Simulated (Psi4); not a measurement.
# TPSS/def2-TZVP run of CH4O (methanol), part 2 of 2

Psi4 1.11. The steps go on from the part before.

**3. The distorted shape, same level**

calc.inp

```
memory 1600 MB

molecule {
  0 1
  C
  O 1 r2
  H 1 r3 2 a3
  H 1 r4 3 a4 2 d4
  H 1 r5 3 a5 4 d5
  H 2 r6 1 a6 3 d6

  r2 = 1.409061
  r3 = 1.090423
  a3 = 107.04901
  r4 = 1.097112
  a4 = 108.07198
  d4 = 121.29757
  r5 = 1.097119
  a5 = 108.07886
  d5 = 117.4041
  r6 = 1.2468
  a6 = 108.52951
  d6 = 179.8684
  symmetry c1
  no_reorient
  no_com
}

set reference rks
set puream true
set e_convergence 1e-09
set d_convergence 1e-08
set scf_type pk
set dft_radial_points 99
set dft_spherical_points 590

energy_value, wavefunction = energy('tpss/def2-TZVP', return_wfn=True)
```

Command:

```console
psi4 -i calc.inp -o calc.out -n 1
```

calc.out:

```text
Psi4 1.11 release

   => Loading Basis Set <=

    Name: DEF2-TZVP
    Role: ORBITAL
    Keyword: BASIS

         ---------------------------------------------------------
                                   SCF
                              RKS Reference
                        1 Threads,   1525 MiB Core
         ---------------------------------------------------------

  ==> Geometry <==

    Molecular point group: c1
    Full point group: C1

    Geometry (in Angstrom), charge = 0, multiplicity = 1:

       Center              X                  Y                   Z               Mass
    ------------   -----------------  -----------------  -----------------  -----------------
         C            0.000086592153     0.034875221617    -0.724159125907    12.000000000000
         O            0.000086592153     0.034875221617     0.684901874093    15.994914619570
         H            0.000086592153     1.077378836502    -1.043859816995     1.007825032230
         H           -0.891127359616    -0.449359729731    -1.142380293005     1.007825032230
         H            0.891264116590    -0.449479794928    -1.142337243515     1.007825032230
         H           -0.002628667369    -1.147287676185     1.081126242886     1.007825032230

  Running in c1 symmetry.

  Rotational constants: A =      3.79945  B =      0.82615  C =      0.77900 [cm^-1]
  Rotational constants: A = 113904.72098  B =  24767.44221  C =  23353.87235 [MHz]
  Nuclear repulsion =   39.232302295224123

  Charge       = 0
  Multiplicity = 1
  Electrons    = 18
  Nalpha       = 9
  Nbeta        = 9

  ==> Algorithm <==

  SCF Algorithm Type is PK.
  DIIS enabled.
  MOM disabled.
  Fractional occupation disabled.
  Guess Type is SAD.
  Energy threshold   = 1.00e-09
  Density threshold  = 1.00e-08
  Integral threshold = 1.00e-12

  ==> Primary Basis <==

  Basis Set: DEF2-TZVP
    Blend: DEF2-TZVP
    Number of shells: 38
    Number of basis functions: 86
    Number of Cartesian functions: 96
    Spherical Harmonics?: true
    Max angular momentum: 3

  ==> DFT Potential <==

   => LibXC <=

    Version 7.1.2

   => Composite Functional: TPSS <=

    TPSS Meta-GGA XC Functional

    Deriv               =              1
    GGA                 =           TRUE
    Meta                =           TRUE

    Exchange Hybrid     =          FALSE
    MP2 Hybrid          =          FALSE

   => Exchange Functionals <=

    1.0000   XC_MGGA_X_TPSS

   => Correlation Functionals <=

    1.0000   XC_MGGA_C_TPSS

   => LibXC Density Thresholds  <==

    XC_MGGA_C_TPSS:  1.00E-15
    XC_MGGA_X_TPSS:  1.00E-15

   => Molecular Quadrature <=

    Radial Scheme          =       TREUTLER
    Pruning Scheme         =           NONE
    Nuclear Scheme         =       TREUTLER

    Blocking Scheme        =         OCTREE
    BS radius alpha        =              1
    Pruning alpha          =              1
    Radial Points          =             99
    Spherical Points       =            590
    Total Points           =         336473
    Total Blocks           =           2474
    Max Points             =            256
    Max Functions          =             86
    Weights Tolerance      =       1.00E-15

  ==> Integral Setup <==

  Using in-core PK algorithm.
   Calculation information:
      Number of atoms:                   6
      Number of AO shells:              38
      Number of primitives:             64
      Number of atomic orbitals:        96
      Number of basis functions:        86

      Integral cutoff                 1.00e-12
      Number of threads:                 1

  Performing in-core PK
  Using 13998822 doubles for integral storage.
  We computed 273136 shell quartets total.
  Whereas there are 274911 unique shell quartets.

  ==> DiskJK: Disk-Based J/K Matrices <==

    J tasked:                  Yes
    K tasked:                   No
    wK tasked:                  No
    Memory [MiB]:              417
    Schwarz Cutoff:          1E-12

  Cached 33.3% of DFT collocation blocks in 0.635 [GiB].

  Minimum eigenvalue in the overlap matrix is 1.6804044341E-03.
  Reciprocal condition number of the overlap matrix is 2.4879922101E-04.
    Using symmetric orthogonalization.

  ==> Pre-Iterations <==

  SCF Guess: Superposition of Atomic Densities via on-the-fly atomic UHF (no occupation information).

   -------------------------
    Irrep   Nso     Nmo
   -------------------------
     A         86      86
   -------------------------
    Total      86      86
   -------------------------

  ==> Iterations <==

                        Total Energy        Delta E     RMS |[F,P]|

   @RKS iter SAD:  -115.21462748125452   -1.15215e+02   0.00000e+00
   @RKS iter   1:  -115.43803257784053   -2.23405e-01   9.48514e-03 ADIIS/DIIS
   @RKS iter   2:  -114.63395729860193    8.04075e-01   1.74533e-02 ADIIS/DIIS
   @RKS iter   3:  -115.71620373635841   -1.08225e+00   3.12872e-03 ADIIS/DIIS
   @RKS iter   4:  -115.74164399655254   -2.54403e-02   1.36595e-03 ADIIS/DIIS
   @RKS iter   5:  -115.74682119745493   -5.17720e-03   2.05182e-04 ADIIS/DIIS
   @RKS iter   6:  -115.74696891873813   -1.47721e-04   4.10296e-05 DIIS
   @RKS iter   7:  -115.74697379370319   -4.87497e-06   8.00337e-06 DIIS
   @RKS iter   8:  -115.74697400692710   -2.13224e-07   1.39119e-06 DIIS
   @RKS iter   9:  -115.74697401425377   -7.32666e-09   1.83131e-07 DIIS
   @RKS iter  10:  -115.74697401441431   -1.60540e-10   1.69517e-08 DIIS
   @RKS iter  11:  -115.74697401441553   -1.22213e-12   2.89581e-09 DIIS
  Energy and wave function converged.

  ==> Post-Iterations <==

   Electrons on quadrature grid:
      Ntotal   =   17.9999997773 ; deviation = -2.227e-07

    Orbital Energies [Eh]
    ---------------------

    Doubly Occupied:

       1A    -18.897529     2A    -10.024387     3A     -0.921414
       4A     -0.613941     5A     -0.438406     6A     -0.394608
       7A     -0.378495     8A     -0.289366     9A     -0.224856

    Virtual:

      10A     -0.047649    11A      0.054401    12A      0.099919
      13A      0.109978    14A      0.117666    15A      0.205656
      16A      0.215509    17A      0.267703    18A      0.299927
      19A      0.349889    20A      0.423058    21A      0.425627
      22A      0.444222    23A      0.481092    24A      0.482664
      25A      0.538106    26A      0.668439    27A      0.715323
      28A      0.759244    29A      0.875084    30A      0.891802
      31A      0.987598    32A      1.237505    33A      1.381485
      34A      1.405806    35A      1.440610    36A      1.472115
      37A      1.515005    38A      1.549223    39A      1.567535
      40A      1.614794    41A      1.776777    42A      1.810597
      43A      1.902285    44A      1.966585    45A      1.988403
      46A      2.051163    47A      2.115863    48A      2.233221
      49A      2.265557    50A      2.330856    51A      2.386082
      52A      2.479624    53A      2.522464    54A      2.546763
      55A      2.626746    56A      2.720959    57A      2.749539
      58A      2.839143    59A      2.960986    60A      2.993374
      61A      3.174661    62A      3.214007    63A      3.311867
      64A      3.385103    65A      3.502188    66A      3.551525
      67A      3.562805    68A      3.567362    69A      4.173444
      70A      4.213763    71A      4.415816    72A      4.416744
      73A      5.205327    74A      5.262045    75A      5.340264
      76A      5.544558    77A      5.730464    78A      5.762540
      79A      5.896417    80A      6.330955    81A      6.542112
      82A      6.678568    83A      6.853868    84A      6.924975
      85A     22.250323    86A     43.465262

    Final Occupation by Irrep:
              A
    DOCC [     9 ]
    NA   [     9 ]
    NB   [     9 ]

  @RKS Final Energy:  -115.74697401441553

   => Energetics <=

    Nuclear Repulsion Energy =             39.2323022952241232
    One-Electron Energy =                -235.0102478214587336
    Two-Electron Energy =                  95.4732225669291950
    DFT Exchange-Correlation Energy =     -15.4422510551101091
    Empirical Dispersion Energy =           0.0000000000000000
    VV10 Nonlocal Energy =                  0.0000000000000000
    Total Energy =                       -115.7469740144155281

Computation Completed

Properties will be evaluated at   0.000000,   0.000000,   0.000000 [a0]

Properties computed using the SCF density matrix

 Multipole Moments:

 ------------------------------------------------------------------------------------
     Multipole            Electronic (a.u.)      Nuclear  (a.u.)        Total (a.u.)
 ------------------------------------------------------------------------------------

 L = 1.  Multiply by 2.5417464519 to convert [e a0] to [Debye]
 Dipole X            :          0.0007709           -0.0022545           -0.0014836
 Dipole Y            :          0.3516391           -0.9080044           -0.5563654
 Dipole Z            :          1.7664146           -2.1036259           -0.3372113
 Magnitude           :                                                    0.6505813

 ------------------------------------------------------------------------------------

	total time  =         82 seconds =       1.37 minutes

    Psi4 run time: 0:01:22.76
```

Run time: 85 s. Hardware: 1 thread of Intel Xeon Platinum 8259CL at 2.50GHz (Skylake/Cascade Lake), shared host; peak memory 0.99 GiB.

**4. Results**

What follows sums up all 2 parts.

Level: TPSS/def2-TZVP.

```
                                                         quantity          value
                                        first shape: total energy  -115.78507 Eh
                                       first shape: dipole moment         1.62 D
                                         first shape: HOMO energy       -6.29 eV
                                         first shape: LUMO energy        0.49 eV
                                       first shape: HOMO–LUMO gap        6.78 eV
                                    distorted shape: total energy  -115.74697 Eh
                                   distorted shape: dipole moment         1.65 D
                                     distorted shape: HOMO energy       -6.12 eV
                                     distorted shape: LUMO energy       -1.30 eV
                                   distorted shape: HOMO–LUMO gap        4.82 eV
energy change with the O2–H6 bond stretched from 0.959 to 1.247 Å       1.037 eV
```

**Reading.** With the O2–H6 bond stretched from 0.959 to 1.247 Å the energy rises by 1.04 eV (24 kcal/mol). The first shape isn't relaxed at this level, so the change isn't measured from a minimum. Experiment gives 1.70 D for the dipole moment (NIST CCCBDB), so the computed value is 0.08 D (5 %) too low.
